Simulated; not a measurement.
# H₃O (doublet): from Hartree-Fock to the top rungs at distance O1–H3 along a hydrogen transfer = 1.097 Å, 6-31G, part 2 of 2

Gaussian basis; 6-31G, core rule «outside noble gas», up to 1 orbitals frozen.

### Step 14. CASSCF and MRCISD+Q, 9 electrons in 7 orbitals

The input, in.yaml:

```yaml
crystal:
  periodic: [false, false, false]
  atoms:
    - {symbol: O, position_ang: [-0.160633, -0.049094, 0.000000]}
    - {symbol: H, position_ang: [-0.409943, 0.877481, 0.000000]}
    - {symbol: H, position_ang: [0.936367, -0.049094, 0.000000]}
    - {symbol: H, position_ang: [2.023367, -0.049094, 0.000000]}
basis:
  gaussian: {orbitals: 6-31G}
magnetization: {spin_polarized: false, initial_magnetization: 1}
correlation: {method: fic_mrcisd_q, electrons: outside_noble_gas, active_space: {window: {electrons: 9, orbitals: 7}, shells: [{species: H, l: s, shell: 1}, {species: O, l: s, shell: 2}, {species: O, l: p, shell: 2}]}}
```

The run is started by

```bash
$ dft run in.yaml --threads 1 --pin off --events-out ev --progress --plain --max-ram 2393MiB
```

Standard output, shortened:

```text
Functional definition: HF
  name "HF"
  cite "Fock, Z. Phys. 61, 126 (1930) doi:10.1007/BF01340294"
  parent pbe
[...]
269 factors; integrals over basis functions are off by at most 2.2e-8 eV
[...]
mean field -2080.16079020 eV, -76.4444990562 hartree, gradient 2.5e-6 eV, S^2 0.750000; 4 other end points of the search recorded, 0 dependent functions left out
reference -2080.16079020 eV, -76.4444990562 hartree; 6, 5 occupied and 9, 10 virtual orbitals, 269 factors
state -2081.94646784 eV, -76.5101214990 hartree
contracted CI cycle   1: correlation 0.00000000 eV, 0.0000000000 hartree, residual 1.44e1 eV
contracted CI cycle   2: correlation -2.12664734 eV, -0.0781528481 hartree, residual 3.07e0 eV
contracted CI cycle   3: correlation -2.23196669 eV, -0.0820232630 hartree, residual 7.86e-1 eV
contracted CI cycle   4: correlation -2.23914432 eV, -0.0822870360 hartree, residual 1.94e-1 eV
contracted CI cycle   5: correlation -2.23956103 eV, -0.0823023497 hartree, residual 4.41e-2 eV
contracted CI cycle   6: correlation -2.23958384 eV, -0.0823031881 hartree, residual 9.03e-3 eV
contracted CI cycle   7: correlation -2.23958479 eV, -0.0823032228 hartree, residual 1.93e-3 eV
contracted CI cycle   8: correlation -2.23958483 eV, -0.0823032246 hartree, residual 4.69e-4 eV
state -2081.94646784 eV, -76.5101214990 hartree; corrected -2084.24558738 eV, -76.5946125838 hartree
Total energy: -2084.24558738 eV, -76.5946125838 hartree
Checks for a lower state left out: starts, orbital_swaps
```

Run time: 0.84 s. Hardware: 1 thread of Intel Xeon Platinum 8488C, shared host.

From the report: 390 determinants; active occupations 2.00, 2.00, 1.98, 1.96, 1.00, 0.03, 0.03.

### Step 15. CASSCF and MRCISD+Q(relaxed), 9 electrons in 7 orbitals

The input, in.yaml:

```yaml
crystal:
  periodic: [false, false, false]
  atoms:
    - {symbol: O, position_ang: [-0.160633, -0.049094, 0.000000]}
    - {symbol: H, position_ang: [-0.409943, 0.877481, 0.000000]}
    - {symbol: H, position_ang: [0.936367, -0.049094, 0.000000]}
    - {symbol: H, position_ang: [2.023367, -0.049094, 0.000000]}
basis:
  gaussian: {orbitals: 6-31G}
magnetization: {spin_polarized: false, initial_magnetization: 1}
correlation: {method: fic_mrcisd_q_relaxed, electrons: outside_noble_gas, active_space: {window: {electrons: 9, orbitals: 7}, shells: [{species: H, l: s, shell: 1}, {species: O, l: s, shell: 2}, {species: O, l: p, shell: 2}]}}
```

Same command.

Standard output, shortened:

```text
Functional definition: HF
  name "HF"
  cite "Fock, Z. Phys. 61, 126 (1930) doi:10.1007/BF01340294"
  parent pbe
[...]
269 factors; integrals over basis functions are off by at most 2.2e-8 eV
[...]
mean field -2080.16079020 eV, -76.4444990562 hartree, gradient 2.5e-6 eV, S^2 0.750000; 4 other end points of the search recorded, 0 dependent functions left out
reference -2080.16079020 eV, -76.4444990562 hartree; 6, 5 occupied and 9, 10 virtual orbitals, 269 factors
state -2081.94646784 eV, -76.5101214990 hartree
contracted CI cycle   1: correlation 0.00000000 eV, 0.0000000000 hartree, residual 1.44e1 eV
contracted CI cycle   2: correlation -2.12664734 eV, -0.0781528481 hartree, residual 3.38e0 eV
contracted CI cycle   3: correlation -2.23379637 eV, -0.0820905025 hartree, residual 1.45e0 eV
contracted CI cycle   4: correlation -2.25828449 eV, -0.0829904241 hartree, residual 4.41e-1 eV
contracted CI cycle   5: correlation -2.26051811 eV, -0.0830725082 hartree, residual 1.61e-1 eV
contracted CI cycle   6: correlation -2.26087103 eV, -0.0830854779 hartree, residual 6.96e-2 eV
contracted CI cycle   7: correlation -2.26094308 eV, -0.0830881256 hartree, residual 3.64e-2 eV
contracted CI cycle   8: correlation -2.26097031 eV, -0.0830891262 hartree, residual 1.76e-2 eV
contracted CI cycle   9: correlation -2.26097486 eV, -0.0830892934 hartree, residual 7.65e-3 eV
contracted CI cycle  10: correlation -2.26097569 eV, -0.0830893240 hartree, residual 3.60e-3 eV
contracted CI cycle  11: correlation -2.26097590 eV, -0.0830893317 hartree, residual 1.86e-3 eV
contracted CI cycle  12: correlation -2.26097597 eV, -0.0830893342 hartree, residual 9.90e-4 eV
state -2081.94646784 eV, -76.5101214990 hartree; corrected -2084.26881082 eV, -76.5954660294 hartree
Total energy: -2084.26881082 eV, -76.5954660294 hartree
Checks for a lower state left out: starts, orbital_swaps
```

Run time: 0.99 s. Hardware: 1 thread of Intel Xeon Platinum 8488C, shared host.

From the report: 390 determinants; active occupations 2.00, 2.00, 1.98, 1.96, 1.00, 0.03, 0.03.

### Step 16. CASSCF and NEVPT2, 9 electrons in 7 orbitals

The input, in.yaml:

```yaml
crystal:
  periodic: [false, false, false]
  atoms:
    - {symbol: O, position_ang: [-0.160633, -0.049094, 0.000000]}
    - {symbol: H, position_ang: [-0.409943, 0.877481, 0.000000]}
    - {symbol: H, position_ang: [0.936367, -0.049094, 0.000000]}
    - {symbol: H, position_ang: [2.023367, -0.049094, 0.000000]}
basis:
  gaussian: {orbitals: 6-31G}
magnetization: {spin_polarized: false, initial_magnetization: 1}
correlation: {method: sc_nevpt2, electrons: outside_noble_gas, active_space: {window: {electrons: 9, orbitals: 7}, shells: [{species: H, l: s, shell: 1}, {species: O, l: s, shell: 2}, {species: O, l: p, shell: 2}]}}
```

Launched as before.

Standard output:

```text
Functional definition: HF
  name "HF"
  cite "Fock, Z. Phys. 61, 126 (1930) doi:10.1007/BF01340294"
  parent pbe
  exchange = exact_x
  correlation = 0
269 factors; integrals over basis functions are off by at most 2.2e-8 eV
mean field evaluation 1: about -2078.1499 eV, gradient 2.8e1 eV
mean field evaluation 2: about -2078.1513 eV, gradient 2.8e1 eV
mean field evaluation 4: about -2080.0742 eV, gradient 2.4e0 eV
mean field evaluation 8: about -2080.1607 eV, gradient 8.3e-2 eV
mean field evaluation 16: about -2078.0592 eV, gradient 3.7e0 eV
mean field evaluation 32: about -2080.1576 eV, gradient 3.8e-1 eV
mean field -2080.16079020 eV, -76.4444990562 hartree, gradient 2.5e-6 eV, S^2 0.750000; 4 other end points of the search recorded, 0 dependent functions left out
reference -2080.16079020 eV, -76.4444990562 hartree; 6, 5 occupied and 9, 10 virtual orbitals, 269 factors
state -2081.94646784 eV, -76.5101214990 hartree
state -2081.94646784 eV, -76.5101214990 hartree; corrected -2083.94968134 eV, -76.5837382373 hartree
Total energy: -2083.94968134 eV, -76.5837382373 hartree
Checks for a lower state left out: starts, orbital_swaps
```

Wall time 0.39 s (1 thread of Intel Xeon Platinum 8488C, shared host).

From the report: 390 determinants; active occupations 2.00, 2.00, 1.98, 1.96, 1.00, 0.03, 0.03.

### Step 17. Full CI

in.yaml, as its differences from that of step 16:

```diff
@@ -10,2 +10,2 @@
 magnetization: {spin_polarized: false, initial_magnetization: 1}
-correlation: {method: sc_nevpt2, electrons: outside_noble_gas, active_space: {window: {electrons: 9, orbitals: 7}, shells: [{species: H, l: s, shell: 1}, {species: O, l: s, shell: 2}, {species: O, l: p, shell: 2}]}}
+correlation: {method: fci, electrons: outside_noble_gas}
```

The command is unchanged.

Standard output, shortened:

```text
Functional definition: HF
  name "HF"
  cite "Fock, Z. Phys. 61, 126 (1930) doi:10.1007/BF01340294"
  parent pbe
[...]
269 factors; integrals over basis functions are off by at most 2.2e-8 eV
[...]
mean field -2080.16079020 eV, -76.4444990562 hartree, gradient 2.5e-6 eV, S^2 0.750000; 4 other end points of the search recorded, 0 dependent functions left out
[...]
determinant -2080.16079020 eV, -76.4444990562 hartree, with singles and doubles -2084.21269959 eV, -76.5934039799 hartree
determinant -2078.12535442 eV, -76.3696981709 hartree, with singles and doubles -2081.48941141 eV, -76.4933249852 hartree
1 core orbitals not correlated: weight in the atoms' cores, before any rotation towards them, 1.000 or more for the frozen orbitals, at most 0.000 for the correlated occupied ones
reference -2080.16079020 eV, -76.4444990562 hartree; 5, 4 occupied and 9, 10 virtual orbitals, 269 factors
state -2084.27391250 eV, -76.5956535127 hartree
Total energy: -2084.27391250 eV, -76.5956535127 hartree
```

Run time: 7 s. Hardware: 1 thread of Intel Xeon Platinum 8488C, shared host.

From the report: 1,003,332 determinants, symmetry A'.

### Step 18. How many determinants matter

Natural occupations of the FCI state about the gap (report; correlated orbitals 1 to 10): 1.988, 1.980, 1.969, 1.957, 1.002, 0.035, 0.028, 0.019, 0.012, 0.003. The count of effectively unpaired electrons, Σ n²(2 − n)², is 1.02; a single determinant of this spin has 1.

### Step 19. All levels against the top one

The yardstick is full CI for this spin, exact in this basis with these frozen cores. Rows without a time come out of other runs: HF, MP2 and CCSD of CCSD(T), CCSDT of CCSDT(Q), CASSCF and MRCISD of the multireference runs.

Differences are taken before rounding.

| method | energy from the lowest RHF (meV) | from FCI (meV) | time |
| --- | --- | --- | --- |
| RHF | 0.0 | +4113.2 |  |
| UHF | -178.2 | +3934.9 |  |
| RMP2 | -3813.6 | +299.5 |  |
| UMP2 | -3780.3 | +332.9 |  |
| CISD | -3864.9 | +248.3 | 0.24 s |
| RCCSD | -4051.7 | +61.5 |  |
| UCCSD | -4055.7 | +57.4 |  |
| RCCSD(T) | -4093.1 | +20.0 | 0.3 s |
| UCCSD(T) | -4095.0 | +18.2 | 0.3 s |
| BCCD(T) | -4094.3 | +18.8 | 0.36 s |
| RCCSDT | -4098.9 | +14.2 |  |
| UCCSDT | -4099.4 | +13.7 |  |
| CISDTQ | -4106.3 | +6.8 | 1.4 s |
| RCCSDT(Q) | -4113.8 | -0.6 | 4 s |
| UCCSDT(Q) | -4113.6 | -0.4 | 3.6 s |
| RCCSDTQ | -4112.7 | +0.5 | 17 s |
| UCCSDTQ | -4112.7 | +0.4 | 15 s |
| CASSCF pair | -833.3 | +3279.8 |  |
| NEVPT2 pair | -3935.8 | +177.3 | 0.18 s |
| MRCISD pair | -3941.2 | +171.9 |  |
| MRCISD+Q pair | -4060.0 | +53.1 | 0.27 s |
| CASSCF valence | -1785.7 | +2327.4 |  |
| NEVPT2 valence | -3788.9 | +324.2 | 0.39 s |
| MRCISD valence | -4025.3 | +87.9 |  |
| MRCISD+Q valence | -4084.8 | +28.3 | 0.84 s |
| MRCISD+Q(relaxed) valence | -4108.1 | +5.1 | 0.99 s |
| FCI | -4113.2 | 0 | 7 s |

Among the levels timed on like hardware and quicker than the yardstick, those that no quicker one beats, quickest first: NEVPT2 pair (0.18 s, +177.3 meV); MRCISD+Q pair (0.27 s, +53.1 meV); UCCSD(T) (0.3 s, +18.2 meV); MRCISD+Q(relaxed) valence (0.99 s, +5.1 meV); UCCSDT(Q) (3.6 s, -0.4 meV). Runs this short are mostly start-up, so their order is noise.

### Step 20. Summary of results

This closing draws on all 2 parts.

| quantity | value |
| --- | --- |
| FCI below the RHF energy | -4.1132 eV |
| RMP2 from FCI | +299.5 meV |
| UMP2 from FCI | +332.9 meV |
| RCCSD from FCI | +61.5 meV |
| RCCSD(T) from FCI | +20.0 meV |
| UCCSD(T) from FCI | +18.2 meV |
| RCCSDT(Q) from FCI | -0.6 meV |
| UCCSDT(Q) from FCI | -0.4 meV |
| NEVPT2 pair from FCI | +177.3 meV |
| MRCISD+Q pair from FCI | +53.1 meV |
| NEVPT2 valence from FCI | +324.2 meV |
| levels within 1 kcal/mol (43 meV) | RCCSD(T), UCCSD(T), BCCD(T), RCCSDT, UCCSDT, CISDTQ, RCCSDT(Q), UCCSDT(Q), RCCSDTQ, UCCSDTQ, MRCISD+Q valence, MRCISD+Q(relaxed) valence |
| T1 diagnostic | 0.027 |
| effectively unpaired electrons | 1.02 |

RCCSD(T) lands +20.0 meV from the yardstick (0.5 % of the correlation energy). One determinant dominates. Of the multireference levels listed MRCISD+Q(relaxed) valence comes nearest in total energy (+5.1 meV), which doesn't show that its space is the better one. These misses are within one basis, not against nature; the frozen cores of restricted and unrestricted runs differ, which can shift their rows.
